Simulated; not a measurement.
A calculation on rock-salt MgSe returned lattice constant a 5.424 Å, formation enthalpy -1.302 eV/atom.

For reference: lattice constant a 5.46 Å (measured, room temperature, no zero-point or thermal correction; as tabulated in Lucero et al. (2012), arXiv:1111.4515); formation enthalpy -1.52 eV/atom (measured, 298 K, no zero-point or thermal correction; as tabulated in Zhang et al. (2018), doi:10.1038/s41524-018-0065-z).

Problem. Which level of theory produced these numbers?
A. PBE
B. r²SCAN
C. PBE-D3(BJ)
D. r²SCAN-D4

Solution. C, PBE-D3(BJ)

The others give: r²SCAN 5.472 Å, -1.462 eV/atom; r²SCAN-D4 5.451 Å, -1.493 eV/atom; PBE 5.508 Å, -1.241 eV/atom.

Unless a cell is named, each level is at its own relaxed cell (PBE 20.89, PBE-D3(BJ) 19.95, r²SCAN 20.48, r²SCAN-D4 20.24 Å³/atom).

Caveats: a distance lies near a switch of the dispersion term, which can move the cell (r²SCAN-D4). The program's density-functional and Hartree–Fock values are scalar-relativistic unless marked +SOC, with PAW data made under PBE.
